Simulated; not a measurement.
In plane-wave PAW r²SCAN, Cr in the bcc (W type) structure (Im-3m) relaxes to a = 2.962 Å.

Electronic character: metallic (no gap). The magnetic state found is antiferromagnetic.

An equation-of-state fit gives a bulk modulus of 108 GPa. The elastic constants imply a Debye temperature near 588 K.

Measured, for comparison: a (Å) 2.877 [static lattice; 0 K; as given in H. Levämäki, M. P. J. Punkkinen, K. Kokko et al., Physical Review B (2014), arXiv:1402.3671] against 2.962; B₀ (GPa) 194 [static lattice; 0 K; sources disagree; as given in H. Levämäki, M. P. J. Punkkinen, K. Kokko et al., Physical Review B (2014), arXiv:1402.3671] against 108. The calculation is for a static lattice.

The r²SCAN relaxation kept the symmetry of its start, as lowered by the spin order. The final state is antiferromagnetic, chosen from 3 collinear starts compared on coarse meshes (ties went to the first, and starts can fall back to one state), not a proven ground state. Textbook magnetic order: a spin-density-wave antiferromagnet. Other orbital occupations within this spin state were not tried. As this level gives no gap, shear constants depend on the k-mesh and smearing (Fermi–Dirac, 0.1 eV here).

Potentials: the earlier of the program's two PAW sets. The files were generated under PBE; for other functionals the program regenerates the frozen cores, and for LDA and PBEsol the local potential too.
